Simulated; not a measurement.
According to HSE06 (plane waves, PAW), PtS in the tetragonal phase (P4_2/mmc; Pt on 2c, S on 2e) relaxes to a = 3.509 Å, c = 6.057 Å. Pt has 4 nearest neighbours from 2.32 Å (square planar); S has 4 nearest neighbours from 2.32 Å (tetrahedral).

It is gapped at this level: 1.82 eV (direct). The valence maximum lies at M and the conduction minimum at M.

The bulk modulus is 137 GPa. Bader charges are Pt +0.31, S -0.31 e.

Measured, for comparison: gap (eV) 0.80 [room temperature; as given in M. J. van Setten, M. Giantomassi, X. Gonze et al., Physical review. B. (2017), arXiv:1709.07349] against 1.82 (no spin–orbit coupling). The calculation is for a static lattice.

The cell is a constructed one: a structure type filled with these elements; the Crystallography Open Database files this formula in space group No. 131, but the cells were not matched. Whether it is the stable phase at ambient conditions was not checked. The cell was relaxed with HSE06 under the symmetry of its start; whether a distortion lowers the energy is not shown. No spin polarisation was allowed. The hybrid was solved on a coarse mesh, the path and, where they were found, the r²SCAN edge points; its band edges are the extreme levels among these. Scalar-relativistic: spin–orbit coupling is off unless named, which matters more the heavier the elements.

Potentials: the later of the program's two PAW sets.
